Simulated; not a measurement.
fcc Au, treated with PBEsol+SOC (PAW).

Run with plane-wave cutoff 520 eV, 24×24×24 k mesh, Fermi–Dirac smearing 0.05 eV, PAW data made under PBE.

Equation-of-state points:

```
V (Å³/atom)  E − E_lowest (meV/atom)
-----------  -----------------------
15.866                         39.54
16.204                         16.73
16.541                          3.97
16.879                          0.00
17.216                          3.72
17.554                         14.13
17.892                         30.38
```

### Question
What bulk modulus B0 and pressure derivative B′ does a third-order Birch–Murnaghan fit give?

### Answer
V0 = 16.877 Å³/atom, B0 = 182 GPa, B′ = 5.8 (fit to the energies at full precision).

Measured, for comparison: bulk modulus 182 GPa (0 K value with the zero-point phonon effect removed, sources range from 175 to 182; as tabulated in Mejia-Rodriguez and Trickey (2018), arXiv:1807.09216); equilibrium volume per atom 16.76 Å³/atom (static lattice: zero-point anharmonic expansion removed; as tabulated in Mejia-Rodriguez and Trickey (2018), arXiv:1807.09216). Computed less measured: bulk modulus +0.0 % (+0.0 % to +4.0 % over the range), equilibrium volume per atom +0.7 %.

Static lattice: no zero-point or thermal effects.

The result took around 3 core-minutes (rough).
